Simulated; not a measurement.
With plane-wave PAW r²SCAN, AlCo in the CsCl type structure (Pm-3m) relaxes to a = 2.823 Å. Its formation energy from the elements is -0.53 eV/atom, with no fitted shifts.

Electronic character: metallic (no gap). The magnetic state found is ferromagnetic. The net moment is 0.05 μB per atom.

The bulk modulus is 1940 kbar. The relaxed-ion elastic constants in GPa are C11 = 304, C12 = 139, C44 = 163. The elastic constants imply a Debye temperature near 651 K. Bader charges are Co -2.06, Al +2.06 e.

Measured, for comparison: a (Å) 2.861 [room temperature; as given in arXiv:1910.09660] against 2.823; B₀ (GPa) 162 [room temperature; as given in arXiv:1910.09660] against 194; ΔH_f (eV/atom) -0.54 [room temperature; 298 K; as given in Amanda Wang, Ryan Kingsbury, Matthew McDermott et al., Scientific Reports (2021), doi:10.1038/s41598-021-94550-5] against -0.53. The calculation is for a static lattice.

Symmetry was held in the r²SCAN relaxation. The final state is ferromagnetic, the only order run, not a proven ground state. The cell computed holds one magnetic atom, so no antiferromagnetic order was within reach. Other orbital occupations within this spin state were not tried. For itinerant 3d metals, meta-GGAs of the SCAN family and hybrids are commonly reported to give too large moments. As this level gives no gap, shear constants depend on the k-mesh and smearing (Fermi–Dirac, 0.1 eV here). The references are the lowest solids computed at this level, not always the standard phases.

Potentials: the earlier of the program's two PAW sets. The files were generated under PBE; for other functionals the program regenerates the frozen cores, and for LDA and PBEsol the local potential too.
